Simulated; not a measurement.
According to the unnamed program at the LDA level (PAW), BiClO in the tetragonal phase (P4/nmm; Bi on 2c, Cl on 2c, O on 2a) relaxes to a = 3.851 Å, c = 7.168 Å. O has 4 nearest neighbours from 2.30 Å (tetrahedral). Its formation energy from the elements is -1.35 eV/atom, with no fitted shifts.

It is gapped at this level: 2.54 eV (indirect). The valence maximum lies on the Z–R line, 81 % of the way from Z and the conduction minimum at Z. The electron mass is 0.30, 0.30, 0.49 mₑ (principal values).

The bulk modulus is 55.1 GPa. The relaxed-ion elastic constants in GPa are C11 = 150, C12 = 79.9, C13 = 45.1, C33 = 68.1, C44 = 29.9, C66 = 68.2. The elastic constants imply a Debye temperature near 267 K. Perturbation theory gives ε∞ = 6.84 (xx = yy), 5.56 (zz). Letting the ions move raises it to ε0 = 44.4 (xx = yy), 14.1 (zz). Born charges are Bi +4.85, Cl -1.89, O -2.95 e. The phonon dispersion is stable (no imaginary branch). Without the LO–TO term the highest mode at Γ lies at 476 cm^-1.

Measured, for comparison: gap (eV) 3.32 [optical gap; temperature not stated; as given in Zhao Ran, Xinjiang Wang, Yuwei Li et al., npj Computational Materials (2018), arXiv:1808.07618] against 2.54 (no spin–orbit coupling); ΔH_f (eV/atom) -1.27 [room temperature; 298 K; as given in CRC Handbook of Chemistry and Physics, Standard Thermodynamic Properties of Chemical Substances] against -1.35. The calculation is for a static lattice.

The first step of the workflow began from a Materials Project structure, measured or hypothetical; the Crystallography Open Database files this formula in space group No. 129, but the cells were not matched. Its standing as an ambient phase is unchecked. The cell was relaxed with LDA under the symmetry of its start. A crystal of weakly bound layers computed without a dispersion correction: the cell and the soft elastic constants depend strongly on that. The references are the lowest solids computed at this level, not always the standard phases (solids in place of the gases). Scalar-relativistic: spin–orbit coupling is off unless named, which matters more the heavier the elements.

Potentials: the later of the program's two PAW sets.
